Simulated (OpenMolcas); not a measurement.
# revTPSS/6-311G(d,p) run of C2H7N (dimethylamine)

Aim: the energy change on altering one bond length of C2H7N (dimethylamine) at revTPSS/6-311G**, from 2 runs. 

Program for the calculation: OpenMolcas 26.06.

**Experimental background.**

NIST CCCBDB quotes, for the gas: dipole moment 1.03 D.

How close the calculation comes is told below.

## 1. The molecule

C2H7N: 10 atoms, total charge 0, spin state singlet. SMILES: `CNC`. The shape is that of a PBE0-D4/def2-TZVP optimisation.

Bond lengths: C1–N2 1.445 Å, N2–C3 1.445 Å, C1–H4 1.092 Å, C1–H5 1.094 Å, C1–H6 1.104 Å, N2–H7 1.011 Å, C3–H8 1.094 Å, C3–H9 1.092 Å, C3–H10 1.104 Å. Some angles: C1–N2–C3 112.8°, C1–N2–H7 109.8°, C3–N2–H7 109.8°, N2–C1–H4 110.0°, N2–C1–H5 109.4°, N2–C1–H6 114.0°, N2–C3–H8 109.4°, N2–C3–H9 110.0°, N2–C3–H10 114.0°, H4–C1–H5 107.5°.

## 2. Energy and gradient at revTPSS/6-311G(d,p)

The input, job.input:

```
* C2H7N Kohn-Sham DFT

&GATEWAY
 BasLib
 $CurrDir
 Coord
 10
 angstrom
 C       -0.856700       0.407300      -0.748800
 N       -0.459900      -0.174400       0.512500
 C        0.945800      -0.503900       0.558500
 H       -1.910600       0.690500      -0.714000
 H       -0.740700      -0.334800      -1.544500
 H       -0.268400       1.295100      -1.038900
 H       -0.689100       0.456900       1.268600
 H        1.158300      -1.294800      -0.167100
 H        1.207400      -0.885700       1.547500
 H        1.613700       0.343700       0.326200
 Basis
 6-311Gss
 Group
 NoSym

&SEWARD

&SCF
 KSDFT
 2
 1.0 MGGA_X_REVTPSS
 1.0 MGGA_C_REVTPSS
 PrOrbitals
 1 1

&ALASKA
```

The basis set 6-311G** is read from a file made from the Basis Set Exchange's data (not shown).

Run with:

```sh
$ export MOLCAS_MEM=1860
$ pymolcas job.input > job.log
```

Output:

```text
--- Start Module: gateway ---

                                              &GATEWAY

                       available to each process: 1.9 GB of memory, 1 thread

 Basis Set     1 Label: C.6-311GSS
 Basis set is read from library:.
 basistype.tbl is not found

 Basis Set     2 Label: N.6-311GSS
 Basis set is read from library:.
 basistype.tbl is not found

 Basis Set     3 Label: C.6-311GSS
 Basis set is read from library:.
 basistype.tbl is not found

 Basis Set     4 Label: H.6-311GSS
 Basis set is read from library:.
 basistype.tbl is not found

++    Symmetry information:
      ---------------------

                    Character Table for C1

                             E
                    a        1  x, y, xy, Rz, z, xz, Ry, yz, Rx, I
--

++    Basis set information:
      ----------------------

      Basis set label: C.6-311GSS.........

      Electronic valence basis set:
      ------------------
      Associated Effective Charge   6.000000 au
      Associated Actual Charge      6.000000 au
      Nuclear Model: Point charge

      Shell  nPrim  nBasis  Cartesian Spherical Contaminant
         s      11       4        X
         p       5       3        X
         d       1       1                 X

      Basis set label: N.6-311GSS.........

      Electronic valence basis set:
      ------------------
      Associated Effective Charge   7.000000 au
      Associated Actual Charge      7.000000 au
      Nuclear Model: Point charge

      Shell  nPrim  nBasis  Cartesian Spherical Contaminant
         s      11       4        X
         p       5       3        X
         d       1       1                 X

      Basis set label: C.6-311GSS.........

      Electronic valence basis set:
      ------------------
      Associated Effective Charge   6.000000 au
      Associated Actual Charge      6.000000 au
      Nuclear Model: Point charge

      Shell  nPrim  nBasis  Cartesian Spherical Contaminant
         s      11       4        X
         p       5       3        X
         d       1       1                 X

      Basis set label: H.6-311GSS.........

      Electronic valence basis set:
      ------------------
      Associated Effective Charge   1.000000 au
      Associated Actual Charge      1.000000 au
      Nuclear Model: Point charge

      Shell  nPrim  nBasis  Cartesian Spherical Contaminant
         s       5       3        X
         p       1       1        X
--

++    Molecular structure info:
      -------------------------

                    ************************************************
                    **** Cartesian Coordinates / bohr, angstrom ****
                    ************************************************

     Center  Label                x              y              z                     x              y              z
        1      C1              -1.618928       0.769685      -1.415027             -0.856700       0.407300      -0.748800
        2      N2              -0.869085      -0.329568       0.968485             -0.459900      -0.174400       0.512500
        3      C3               1.787303      -0.952233       1.055412              0.945800      -0.503900       0.558500
[... 6 lines of this table left out ...]
       10      H10              3.049451       0.649499       0.616429              1.613700       0.343700       0.326200

                    ***************************************
                    *    InterNuclear Distances / bohr    *
                    ***************************************

               1 C1            2 N2            3 C3            4 H4            5 H5            6 H6
    1 C1       0.000000
    2 N2       2.729790        0.000000
    3 C3       4.546480        2.729774        0.000000
    4 H4       2.063282        3.944454        6.325608        0.000000
[... 5 lines of this table left out ...]
   10 H10      5.092644        4.054311        2.085970        6.974850        5.825471        4.747299

               7 H7            8 H8            9 H9           10 H10
    7 H7       0.000000
    8 H8       5.523231        0.000000
    9 H9       4.422554        3.332368        0.000000
   10 H10      4.706829        3.346158        3.363541        0.000000

                    *******************************************
                    *    InterNuclear Distances / angstrom    *
                    *******************************************

               1 C1            2 N2            3 C3            4 H4            5 H5            6 H6
    1 C1       0.000000
    2 N2       1.444542        0.000000
    3 C3       2.405894        1.444534        0.000000
    4 H4       1.091842        2.087315        3.347367        0.000000
[... 5 lines of this table left out ...]
   10 H10      2.694911        2.145449        1.103848        3.690932        3.082707        2.512162

               7 H7            8 H8            9 H9           10 H10
    7 H7       0.000000
    8 H8       2.922768        0.000000
    9 H9       2.340315        1.763413        0.000000
   10 H10      2.490747        1.770711        1.779909        0.000000

[... 87 lines left out ...]
      Nuclear repulsion energy =   84.52005916
[... 66 lines left out ...]
++ Convergence information
                                   [...]      iterations: Energy and convergence statistics
[... 15 lines left out ...]
       Convergence after  11 Iterations
--

 *****************************************************************************************************************************
 *                                             SCF/KS-DFT Program, Final results                                             *
 *                                                       Final Results                                                       *
 *****************************************************************************************************************************

::    Total KS-DFT energy                            -135.1795189873
      One-electron energy                            -368.6993412984
      Two-electron energy                             148.9997631543
      Nuclear repulsion energy                         84.5200591568
      Kinetic energy (interpolated)                   134.6835819863
      Virial theorem                                    1.0036822380
      Total spin, S(S+1)                                0.0000000000
      Total spin, S                                     0.0000000000
      Max non-diagonal density matrix element           0.0000007574
      Max non-diagonal Fock matrix element              0.0000000790

      All orbitals with orbital energies smaller than  E(LUMO)+0.5 are printed

++    Molecular orbitals:
      -------------------

      Title: RKS-DFT orbitals

      Molecular orbitals for symmetry species 1: a

          Orbital            1         2         3         4         5         6         7         8         9        10
          Energy          -14.1012  -10.0220  -10.0220   -0.8394   -0.6486   -0.5795   -0.4468   -0.4006   -0.3940   -0.3480
          Occ. No.          2.0000    2.0000    2.0000    2.0000    2.0000    2.0000    2.0000    2.0000    2.0000    2.0000

          Orbital           11        12        13        14        15        16        17        18        19        20
          Energy           -0.3272   -0.3243   -0.1804    0.0395    0.0733    0.0817    0.1027    0.1088    0.1321    0.1438
          Occ. No.          2.0000    2.0000    2.0000    0.0000    0.0000    0.0000    0.0000    0.0000    0.0000    0.0000

          Orbital           21        22        23        24        25        26        27        28        29        30
          Energy            0.1738    0.2323    0.2847    0.2866    0.3467    0.3541    0.3827    0.4651    0.4654    0.5377
          Occ. No.          0.0000    0.0000    0.0000    0.0000    0.0000    0.0000    0.0000    0.0000    0.0000    0.0000

--

++    Molecular charges:
      ------------------

      Mulliken charges per centre and basis function type
      ---------------------------------------------------

                C1      N2      C3      H4      H5      H6      H7      H8      H9      H10
      1s       3.1601  3.5502  3.1602  0.8780  0.8771  0.9112  0.7736  0.8770  0.8780  0.9112
      2px      1.0464  1.2206  0.8267  0.0113  0.0046  0.0063  0.0107  0.0034  0.0036  0.0059
      2pz      0.8817  1.0810  1.0787  0.0033  0.0073  0.0039  0.0142  0.0079  0.0105  0.0048
[... 8 lines of this table left out ...]
      N-E     -0.1755 -0.3869 -0.1755  0.1022  0.1035  0.0697  0.1874  0.1035  0.1021  0.0697

      Total electronic charge=   26.000000

      Total            charge=   -0.000000
--

++    Molecular properties:
      ---------------------

      Charge (e):
                      =   -0.0000
      Dipole Moment (debye):
      Origin of the operator (angstrom)=   -0.1109   -0.0739    0.1014
                   X=  3.3628E-01               Y=  8.4208E-01               Z=  1.2318E-01           Total=  9.1507E-01
      Quadrupole Moment (debye*angstrom):
      Origin of the operator (angstrom)=   -0.1109   -0.0739    0.1014
                  XX= -2.0977E+01              XY= -1.6048E+00              XZ=  4.8070E-01              YY= -2.1368E+01
                  YZ=  1.1321E+00              ZZ= -1.9691E+01
      In traceless form (debye*angstrom)
                  XX= -4.4783E-01              XY= -2.4073E+00              XZ=  7.2104E-01              YY= -1.0334E+00
                  YZ=  1.6981E+00              ZZ=  1.4812E+00
--

--- Stop Module: scf /rc=_RC_ALL_IS_WELL_ ---
--- Module scf spent 13 seconds ---

--- Start Module: alaska ---

                                              &ALASKA

                       available to each process: 1.9 GB of memory, 1 thread

                     Threshold for contributions to the gradient: 1.000E-07

                    ********************************************
                    * Symmetry Adapted Cartesian Displacements *
                    ********************************************

           Irreducible representation : a
           Basis function(s) of irrep: x, y, xy, Rz, z, xz, Ry, yz, Rx, I

 Basis Label        Type   Center Phase
   1   C1           x         1     1
   2   C1           y         1     1
   3   C1           z         1     1
   4   N2           x         2     1
   5   N2           y         2     1
   6   N2           z         2     1
   7   C3           x         3     1
   8   C3           y         3     1
   9   C3           z         3     1
  10   H4           x         4     1
  11   H4           y         4     1
  12   H4           z         4     1
  13   H5           x         5     1
  14   H5           y         5     1
  15   H5           z         5     1
  16   H6           x         6     1
  17   H6           y         6     1
  18   H6           z         6     1
  19   H7           x         7     1
  20   H7           y         7     1
  21   H7           z         7     1
  22   H8           x         8     1
  23   H8           y         8     1
  24   H8           z         8     1
  25   H9           x         9     1
  26   H9           y         9     1
  27   H9           z         9     1
  28   H10          x        10     1
  29   H10          y        10     1
  30   H10          z        10     1

                     No automatic utilization of translational and rotational invariance of the energy is employed.

 DFT contribution computed for a moving grid.

 Conventional ERI gradients!

 **************************************************
 *              Molecular gradients               *
 **************************************************

  Irreducible representation: a
 ------------------------------------------------------------------------------------------
                              X                       Y                       Z
 ------------------------------------------------------------------------------------------
  C1                1.72553056519220E-03   -3.39065701381092E-03    6.23702851830110E-03
  N2                7.69370612735187E-03    1.01607339583598E-02   -3.52328682465375E-03
  C3               -7.22961746197459E-03    1.11882769932636E-03   -3.34102091286370E-04
[... 6 lines of this table left out ...]
  H10              -3.21310208689463E-03   -3.68746937485875E-03    9.70110870420204E-04
 ------------------------------------------------------------------------------------------

--- Stop Module: alaska /rc=_RC_ALL_IS_WELL_ ---
--- Module alaska spent 4 seconds ---

.##################.
.# Happy landing! #.
.##################.

    Timing: Wall=21.39 User=19.34 System=2.04
```

Wall time 22 s (1 thread of Arm Neoverse V1, shared host); peak memory 0.53 GiB.

(Continued in part 2 of 2.)
